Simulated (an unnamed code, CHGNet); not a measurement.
For zinc-blende GaAs, the machine-learned potential CHGNet 0.3.0 (trained on PBE and PBE+U data) gives:

elastic constant C11: 24.3 GPa
elastic constant C44: 8.5 GPa
polycrystal shear modulus: 7.6 GPa

Problem. What does Hartree–Fock in the unnamed code (plane waves, PAW) give for the same quantities?

Solution. 
- elastic constant C11: 136 GPa (goes up by 460 %)
- elastic constant C44: 71.5 GPa (grows by 740 %)
- Voigt–Reuss–Hill shear modulus: 58.0 GPa (grows by 660 %)

For comparison: elastic constant C11 119 GPa (measured, temperature not stated, no zero-point or thermal correction; as tabulated in Bastos et al. (2018), arXiv:1801.07526); elastic constant C44 60 GPa (measured, temperature not stated, not corrected to a static lattice; as tabulated in Råsander and Moram (2015), arXiv:1505.02379).

Changes are worked out from the printed values.

Unless a cell is named, each level is at its own relaxed cell (CHGNet 0.3.0 23.67, Hartree–Fock 23.83 Å³/atom).

The unnamed code's density-functional and Hartree–Fock values are scalar-relativistic unless marked +SOC, with PAW data made under PBE.

The unnamed code is an electronic-structure program.
